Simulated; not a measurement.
# CHSi (doublet): wave-function methods side by side at distance Si1–C2 = 3.840 Å, 6-31G

Aim: climb from Hartree-Fock through coupled cluster and multireference methods for CHSi (doublet) at one geometry and basis, and see what each rung misses.

Method: 6-31G, core rule «outside noble gas», up to 6 orbitals frozen; program: unnamed code, Gaussian basis.

To be run: UHF; CCSD(T) on UHF; BCCD(T) on ROHF; CISD; CCSDT(Q) on ROHF; CCSDT(Q) on UHF; CISDTQ; CCSDTQ on ROHF; CASSCF and MRCISD+Q, 3 electrons in 3 orbitals; CASSCF and NEVPT2, 3 electrons in 3 orbitals; CASSCF and MRCISD+Q, 9 electrons in 9 orbitals; CASSCF and NEVPT2, 9 electrons in 9 orbitals; Full CI; Full CI in the symmetry of the determinant.

33 further runs of the same task are left out: 8 for a known fault of the program, 23 that didn't finish, 2 set aside as unsound or not needed.

## (1) The system

The geometry derives from a PBE0/def2-TZVP stationary point (not a proven minimum). One bond is set to the value named and the two fragments are kept rigid.

3 atoms, charge 0, spin multiplicity 2.

Atoms are counted from 1 here; the program's logs count them from 0.

Bond lengths: Si1–H3 1.500 Å.

As a file:

```
Si    0.00000    0.00000    0.78016
C     0.00000    0.00000   -3.05984
H     0.00000    0.00000    2.27969
```

In the tables R marks a restricted open-shell determinant and U an unrestricted one; 'pair' is the active space of 3 electrons in 3 orbitals; 'valence' is the active space of 9 electrons in 9 orbitals; energies count from the table's Hartree-Fock row.

## (2) UHF

in.yaml

```yaml
crystal:
  periodic: [false, false, false]
  atoms:
    - {symbol: Si, position_ang: [0.000000, 0.000000, 0.780156]}
    - {symbol: C, position_ang: [0.000000, 0.000000, -3.059844]}
    - {symbol: H, position_ang: [0.000000, 0.000000, 2.279689]}
basis:
  gaussian: {orbitals: 6-31G}
magnetization: {spin_polarized: true, initial_magnetization: 1}
hamiltonian: {xc: hf}
output: {orbitals: {seedname: orbitals}}
```

Command:

```bash
$ dft run in.yaml --threads 1 --pin off --events-out ev --progress --plain --max-ram 2393MiB
```

What it wrote, shortened:

```text
Functional definition: HF
  name "HF"
  cite "Fock, Z. Phys. 61, 126 (1930) doi:10.1007/BF01340294"
  parent pbe
[...]
299 factors; integrals over basis functions are off by at most 2.0e-4 eV
[...]
mean field -8900.04430140 eV, -327.0705954098 hartree, gradient 5.5e-6 eV, S^2 1.755469; 10 other end points of the search recorded, 0 dependent functions left out
reference -8900.04430140 eV, -327.0705954098 hartree; 11, 10 occupied and 13, 14 virtual orbitals, 299 factors
Total energy: -8900.04430140 eV, -327.0705954098 hartree
```

Wall time 0.7 s (1 thread of Arm Neoverse V1, shared host).

From the report: ⟨S²⟩ of the determinant 1.755 (pure doublet: 0.75). The determinant is far from a pure spin state, so its energy mixes those of several spin states (harmless only where they are near-degenerate, as at dissociation).

## (3) CCSD(T) on UHF

Edit in.yaml of step 2 so:

```diff
@@ -9,3 +9,2 @@
 magnetization: {spin_polarized: true, initial_magnetization: 1}
-hamiltonian: {xc: hf}
-output: {orbitals: {seedname: orbitals}}
+correlation: {method: ccsd_t, electrons: outside_noble_gas}
```

The command is unchanged.

What it wrote, shortened:

```text
Functional definition: HF
  name "HF"
  cite "Fock, Z. Phys. 61, 126 (1930) doi:10.1007/BF01340294"
  parent pbe
[...]
299 factors; integrals over basis functions are off by at most 2.0e-4 eV
[...]
mean field -8900.04430140 eV, -327.0705954098 hartree, gradient 5.6e-7 eV, S^2 1.755469; 39 other end points of the search recorded, 0 dependent functions left out
[...]
6 core orbitals not correlated: weight in the atoms' cores, before any rotation towards them, 1.000 or more for the frozen orbitals, at most 0.000 for the correlated occupied ones
reference -8900.04430140 eV, -327.0705954098 hartree; 5, 4 occupied and 13, 14 virtual orbitals, 299 factors
second order -1.45222815 eV of doubles, -0.00000000 eV of singles
cycle   1  -2.22542629 eV  change    5.5e-6 eV  update   6.8e-6
perturbative correction -0.01982352 eV, -0.0007285009 hartree
Total energy: -8902.28955121 eV, -327.1531068185 hartree
```

It took 4.6 s on 1 thread of Arm Neoverse V1, shared host.

From the report: ⟨S²⟩ of the determinant 1.755 (pure doublet: 0.75); correlation -2.2452 eV; T1 0.008; largest double amplitude 0.12. The determinant is far from a pure spin state, so its energy mixes those of several spin states (harmless only where they are near-degenerate, as at dissociation).

## (4) BCCD(T) on ROHF

Edit in.yaml of step 3 so:

```diff
@@ -8,3 +8,3 @@
   gaussian: {orbitals: 6-31G}
-magnetization: {spin_polarized: true, initial_magnetization: 1}
-correlation: {method: ccsd_t, electrons: outside_noble_gas}
+magnetization: {spin_polarized: false, initial_magnetization: 1}
+correlation: {method: bccd_t, electrons: outside_noble_gas}
```

Same command.

What it wrote, shortened:

```text
Functional definition: HF
  name "HF"
  cite "Fock, Z. Phys. 61, 126 (1930) doi:10.1007/BF01340294"
  parent pbe
[...]
299 factors; integrals over basis functions are off by at most 2.0e-4 eV
[...]
mean field -8897.59679183 eV, -326.9806510920 hartree, gradient 9.4e-8 eV, S^2 0.750000; 20 other end points of the search recorded, 0 dependent functions left out
[...]
determinant -8897.59679183 eV, -326.9806510920 hartree, with singles and doubles -8900.50905184 eV, -327.0876746734 hartree
[...]
reference -8895.57187726 eV, -326.9062368541 hartree; 5, 4 occupied and 13, 14 virtual orbitals, 299 factors
second order -4.43651088 eV of doubles, -0.02467422 eV of singles
cycle   1  -6.90176207 eV  change   -2.1e-1 eV  update   4.9e-2
[...]
cycle  23  -6.69737768 eV  change    8.9e-7 eV  update   2.2e-6
perturbative correction -0.01971157 eV, -0.0007243868 hartree
WARN: these amplitudes may be one of several solutions (largest doubles amplitude 0.12, level shift 8.37 eV)
Total energy: -8902.28896651 eV, -327.1530853311 hartree
```

Run time: 6.5 s. Hardware: 1 thread of Arm Neoverse V1, shared host.

From the report: correlation -6.7171 eV; largest double amplitude 0.12. The report flags that the cluster equations may have other roots.

## (5) CISD

Edit in.yaml of step 4 so:

```diff
@@ -9,2 +9,2 @@
 magnetization: {spin_polarized: false, initial_magnetization: 1}
-correlation: {method: bccd_t, electrons: outside_noble_gas}
+correlation: {active_space: {ras: {orbitals: [4, 1, 13], electrons: 9, max_holes: 2, max_particles: 2}, fixed_orbitals: true}}
```

Same command.

What it wrote, shortened:

```text
Functional definition: HF
  name "HF"
  cite "Fock, Z. Phys. 61, 126 (1930) doi:10.1007/BF01340294"
  parent pbe
[...]
299 factors; integrals over basis functions are off by at most 2.0e-4 eV
[...]
mean field -8897.59679183 eV, -326.9806510920 hartree, gradient 9.4e-8 eV, S^2 0.750000; 16 other end points of the search recorded, 0 dependent functions left out
reference -8897.59679183 eV, -326.9806510920 hartree; 11, 10 occupied and 13, 14 virtual orbitals, 299 factors
state -8900.47242021 eV, -327.0863284859 hartree
Total energy: -8900.47242021 eV, -327.0863284859 hartree
```

It took 1.2 s on 1 thread of Arm Neoverse V1, shared host.

From the report: 1,652 determinants.

## (6) CCSDT(Q) on ROHF

Edit in.yaml of step 5 so:

```diff
@@ -9,2 +9,2 @@
 magnetization: {spin_polarized: false, initial_magnetization: 1}
-correlation: {active_space: {ras: {orbitals: [4, 1, 13], electrons: 9, max_holes: 2, max_particles: 2}, fixed_orbitals: true}}
+correlation: {method: ccsdt_q, electrons: outside_noble_gas}
```

Launched as before.

What it wrote:

```text
Functional definition: HF
  name "HF"
  cite "Fock, Z. Phys. 61, 126 (1930) doi:10.1007/BF01340294"
  parent pbe
  exchange = exact_x
  correlation = 0
494 factors; integrals over basis functions are off by at most 5.6e-8 eV
mean field evaluation 1: about -8882.6288 eV, gradient 3.5e1 eV
mean field evaluation 2: about -8882.6293 eV, gradient 3.5e1 eV
mean field evaluation 4: about -8889.7559 eV, gradient 3.0e1 eV
mean field evaluation 8: about -8897.5218 eV, gradient 3.0e0 eV
mean field evaluation 16: about -8897.5695 eV, gradient 2.4e-6 eV
mean field evaluation 32: about -8897.5968 eV, gradient 2.3e-6 eV
mean field evaluation 64: about -8897.4726 eV, gradient 3.9e-2 eV
mean field evaluation 96: about -8897.5962 eV, gradient 1.0e-1 eV
mean field evaluation 128: about -8897.5695 eV, gradient 8.5e-2 eV
mean field evaluation 160: about -8894.7332 eV, gradient 4.4e0 eV
mean field evaluation 192: about -8897.4715 eV, gradient 2.6e-1 eV
mean field evaluation 224: about -8897.4726 eV, gradient 8.3e-4 eV
mean field evaluation 256: about -8891.8707 eV, gradient 4.5e-1 eV
mean field evaluation 288: about -8894.0534 eV, gradient 3.7e-2 eV
mean field evaluation 320: about -8895.5046 eV, gradient 4.9e-3 eV
mean field evaluation 352: about -8897.4726 eV, gradient 4.8e-4 eV
mean field evaluation 384: about -8897.3956 eV, gradient 5.0e0 eV
mean field evaluation 416: about -8895.7088 eV, gradient 9.4e0 eV
mean field evaluation 448: about -8894.7918 eV, gradient 2.3e0 eV
mean field evaluation 480: about -8893.1944 eV, gradient 4.3e0 eV
mean field evaluation 512: about -8893.4458 eV, gradient 4.5e-4 eV
mean field evaluation 544: about -8893.9265 eV, gradient 3.5e0 eV
mean field evaluation 576: about -8894.0535 eV, gradient 3.1e-3 eV
mean field evaluation 608: about -8897.5654 eV, gradient 1.0e0 eV
mean field evaluation 640: about -8894.1699 eV, gradient 4.8e-2 eV
mean field evaluation 672: about -8894.0535 eV, gradient 7.0e-3 eV
mean field evaluation 704: about -8897.5693 eV, gradient 1.6e-1 eV
mean field evaluation 736: about -8897.4726 eV, gradient 2.6e-4 eV
mean field evaluation 768: about -8894.0568 eV, gradient 7.8e-2 eV
mean field evaluation 800: about -8893.4470 eV, gradient 1.1e-1 eV
mean field evaluation 832: about -8893.4496 eV, gradient 3.1e-1 eV
mean field -8897.59683821 eV, -326.9806527963 hartree, gradient 2.3e-6 eV, S^2 0.750000; 20 other end points of the search recorded, 0 dependent functions left out
[... 11 lines left out ...]
determinant -8897.59683821 eV, -326.9806527963 hartree, with singles and doubles -8900.50909491 eV, -327.0876762561 hartree
determinant -8897.56953652 eV, -326.9796494778 hartree, with singles and doubles -8900.48336663 eV, -327.0867307595 hartree
determinant -8897.47260317 eV, -326.9760872429 hartree, with singles and doubles -8900.40392581 eV, -327.0838113631 hartree
determinant -8895.57189665 eV, -326.9062375667 hartree, with singles and doubles -8901.01629427 eV, -327.1063154888 hartree
determinant -8895.50463481 eV, -326.9037657398 hartree, with singles and doubles -8900.94892357 eV, -327.1038396613 hartree
determinant -8894.91945596 eV, -326.8822608136 hartree, with singles and doubles -8900.73573976 eV, -327.0960053008 hartree
determinant -8894.86600262 eV, -326.8802964394 hartree, with singles and doubles -8900.67065830 eV, -327.0936136011 hartree
determinant -8894.16996393 eV, -326.8547174896 hartree, with singles and doubles -8897.13344673 eV, -326.9636234738 hartree
determinant -8897.59683821 eV, -326.9806527963 hartree, with singles and doubles -8900.55315004 eV, -327.0892952523 hartree
determinant -8897.56953652 eV, -326.9796494778 hartree, with no singles and doubles
determinant -8895.57189665 eV, -326.9062375667 hartree, with singles and doubles -8902.26220045 eV, -327.1521016965 hartree
determinant -8895.50463481 eV, -326.9037657398 hartree, with singles and doubles -8902.19399663 eV, -327.1495952524 hartree
determinant -8894.91945596 eV, -326.8822608136 hartree, with singles and doubles -8902.27083948 eV, -327.1524191750 hartree
determinant -8894.86600262 eV, -326.8802964394 hartree, with singles and doubles -8902.20015703 eV, -327.1498216427 hartree
determinant -8895.24038606 eV, -326.8940547773 hartree, with singles and doubles -8900.96427074 eV, -327.1044036593 hartree
determinant -8895.24038606 eV, -326.8940547773 hartree, with singles and doubles -8902.26024255 eV, -327.1520297450 hartree
unrestricted determinant -8900.04434104 eV, -327.0705968665 hartree, S^2 1.7555
6 core orbitals not correlated: weight in the atoms' cores, before any rotation towards them, 1.000 or more for the frozen orbitals, at most 0.000 for the correlated occupied ones
[... 1 line left out ...]
second order -4.43658001 eV of doubles, -0.02467405 eV of singles
[... 299 lines left out ...]
the amplitudes didn't converge, or were refused; trying again from first-order amplitudes
[... 299 lines left out ...]
Error: not converged in 300 cycles: update norm 3.048e-3, energy change -8.229e-2 eV, smallest ratio of the change in the update to the step in singles and doubles: 3.3e-5
```

It took 36 s on 1 thread of Arm Neoverse V1, shared host.

The run did not converge; it gives no energy for the table.

## (7) CCSDT(Q) on UHF

Edit in.yaml of step 6 so:

```diff
@@ -8,3 +8,3 @@
   gaussian: {orbitals: 6-31G}
-magnetization: {spin_polarized: false, initial_magnetization: 1}
+magnetization: {spin_polarized: true, initial_magnetization: 1}
 correlation: {method: ccsdt_q, electrons: outside_noble_gas}
```

Same command.

What it wrote, shortened:

```text
Functional definition: HF
  name "HF"
  cite "Fock, Z. Phys. 61, 126 (1930) doi:10.1007/BF01340294"
  parent pbe
[...]
494 factors; integrals over basis functions are off by at most 5.6e-8 eV
[...]
mean field -8900.04434104 eV, -327.0705968665 hartree, gradient 4.4e-6 eV, S^2 1.755470; 40 other end points of the search recorded, 0 dependent functions left out
[...]
reference -8900.04434104 eV, -327.0705968665 hartree; 5, 4 occupied and 13, 14 virtual orbitals, 494 factors
second order -1.45224974 eV of doubles, -0.00000000 eV of singles
cycle   1  -1.91701122 eV  change   -4.6e-1 eV  update   6.7e-2
[...]
cycle  30  -2.25478597 eV  change   -2.5e-7 eV  update   4.6e-7
perturbative correction -0.00130236 eV, -0.0000478609 hartree
Total energy: -8902.30042937 eV, -327.1535065833 hartree
```

Wall time 14 s (1 thread of Arm Neoverse V1, shared host).

From the report: ⟨S²⟩ of the determinant 1.755 (pure doublet: 0.75); correlation -2.2561 eV; T1 0.009; largest double amplitude 0.17. The determinant is far from a pure spin state, so its energy mixes those of several spin states (harmless only where they are near-degenerate, as at dissociation).

## (8) CISDTQ

Edit in.yaml of step 7 so:

```diff
@@ -8,3 +8,3 @@
   gaussian: {orbitals: 6-31G}
-magnetization: {spin_polarized: true, initial_magnetization: 1}
-correlation: {method: ccsdt_q, electrons: outside_noble_gas}
+magnetization: {spin_polarized: false, initial_magnetization: 1}
+correlation: {active_space: {ras: {orbitals: [4, 1, 13], electrons: 9, max_holes: 4, max_particles: 4}, fixed_orbitals: true}}
```

Launched as before.

What it wrote, shortened:

```text
Functional definition: HF
  name "HF"
  cite "Fock, Z. Phys. 61, 126 (1930) doi:10.1007/BF01340294"
  parent pbe
[...]
299 factors; integrals over basis functions are off by at most 2.0e-4 eV
[...]
mean field -8897.59679183 eV, -326.9806510920 hartree, gradient 9.4e-8 eV, S^2 0.750000; 16 other end points of the search recorded, 0 dependent functions left out
reference -8897.59679183 eV, -326.9806510920 hartree; 11, 10 occupied and 13, 14 virtual orbitals, 299 factors
state -8902.21947944 eV, -327.1505317282 hartree
Total energy: -8902.21947944 eV, -327.1505317282 hartree
```

Wall time 17 s (1 thread of Arm Neoverse V1, shared host).

From the report: 252,359 determinants.

## (9) CCSDTQ on ROHF

Edit in.yaml of step 8 so:

```diff
@@ -9,2 +9,2 @@
 magnetization: {spin_polarized: false, initial_magnetization: 1}
-correlation: {active_space: {ras: {orbitals: [4, 1, 13], electrons: 9, max_holes: 4, max_particles: 4}, fixed_orbitals: true}}
+correlation: {method: ccsdtq, electrons: outside_noble_gas}
```

Same command.

What it wrote, shortened:

```text
Functional definition: HF
  name "HF"
  cite "Fock, Z. Phys. 61, 126 (1930) doi:10.1007/BF01340294"
  parent pbe
[...]
494 factors; integrals over basis functions are off by at most 5.6e-8 eV
[...]
mean field -8897.59683821 eV, -326.9806527963 hartree, gradient 2.3e-6 eV, S^2 0.750000; 20 other end points of the search recorded, 0 dependent functions left out
[...]
determinant -8897.59683821 eV, -326.9806527963 hartree, with singles and doubles -8900.50909491 eV, -327.0876762561 hartree
[...]
reference -8895.57189665 eV, -326.9062375667 hartree; 5, 4 occupied and 13, 14 virtual orbitals, 494 factors
second order -4.43658001 eV of doubles, -0.02467405 eV of singles
cycle   1  -6.69030097 eV  change    2.8e-6 eV  update   1.5e-2
[...]
the amplitudes didn't converge, or were refused; trying again from first-order amplitudes
[...]
cycle 198  -6.73004257 eV  change   -4.6e-8 eV  update   9.8e-8
WARN: these amplitudes may be one of several solutions (largest doubles amplitude 0.83, level shift 8.37 eV)
Total energy: -8902.30193922 eV, -327.1535620693 hartree
```

Wall time 9.9 min (1 thread of Arm Neoverse V1, shared host); peak memory 0.41 GiB.

From the report: correlation -6.7300 eV; T1 0.108; largest double amplitude 0.83. The report flags that the cluster equations may have other roots.

(Continued in part 2 of 3.)
